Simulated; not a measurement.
Relaxed-ion elastic tensor of Sb$_{2}$Pt in space group Pa-3 (No. 205; Pt on 4a, Sb on 8c) in GPa (Voigt order), the unnamed program at the r²SCAN level (PAW); density 10.59 g/cm³, 22.92 Å³ per atom.

```json
[
 {"": "1", "1": "241", "2": "55.2", "3": "55.2", "4": "0.0", "5": "0.0", "6": "0.0"},
 {"": "2", "1": "55.2", "2": "241", "3": "55.2", "4": "0.0", "5": "0.0", "6": "0.0"},
 {"": "3", "1": "55.2", "2": "55.2", "3": "241", "4": "0.0", "5": "0.0", "6": "0.0"},
 {"": "4", "1": "0.0", "2": "0.0", "3": "0.0", "4": "55.3", "5": "0.0", "6": "0.0"},
 {"": "5", "1": "0.0", "2": "0.0", "3": "0.0", "4": "0.0", "5": "55.3", "6": "0.0"},
 {"": "6", "1": "0.0", "2": "0.0", "3": "0.0", "4": "0.0", "5": "0.0", "6": "55.3"}
]
```

### Question
Is the crystal mechanically stable?

### Answer
Yes: the smallest eigenvalue of C is 55.3 GPa.

### Question
Work out the Voigt, Reuss and Hill averages.

### Answer
K_V = 117, K_R = 117, K_H = 117; G_V = 70.4, G_R = 66.0, G_H = 68.2 GPa.

### Question
Give Young's modulus, Poisson's ratio, Pugh's ratio and the universal anisotropy index.

### Answer
E = 9KG/(3K + G) = 171 GPa; ν = 0.26; K/G = 1.72 (near the Pugh limit of 1.75, no verdict); A_U = 5G_V/G_R + K_V/K_R − 6 = 0.33.

### Question
Estimate the sound speeds and the Debye temperature.

### Answer
v_l = √((K + 4G/3)/ρ) = 4430 m/s, v_t = √(G/ρ) = 2540 m/s, mean 2820 m/s; Θ = (h/k)(3n/4πV)^(1/3) v_m = 295 K.

### Question
Give the Zener ratio and Young's modulus along [100], [110] and [111].

### Answer
A = 2C44/(C11 − C12) = 0.60; 1/E = S11 − 2(S11 − S12 − S44/2)Γ with Γ = 0, 1/4, 1/3 gives 220, 157, 143 GPa.

### Question
Solve the Christoffel equation for the three sound speeds along [100], [110], [111].

### Answer
Eigenvalues of C_ijkl n_j n_l equal ρv². In km/s, slowest first: [100] 2.29, 2.29, 4.77; [110] 2.29, 2.96, 4.38; [111] 2.75, 2.75, 4.25.

Symmetry was held in the r²SCAN relaxation. No spin polarisation was allowed. The measured gap is 0.11 eV (0 K or low temperature; as given in Y. Saeed, N. Singh, D. Parker et al., Journal of Applied Physics (2013), arXiv:1402.4256), which this level misses. As this level gives no gap, shear constants depend on the k-mesh and smearing (Fermi–Dirac, 0.1 eV here). Spin–orbit coupling is left out wherever it is not named.

Potentials: the later of the program's two PAW sets.
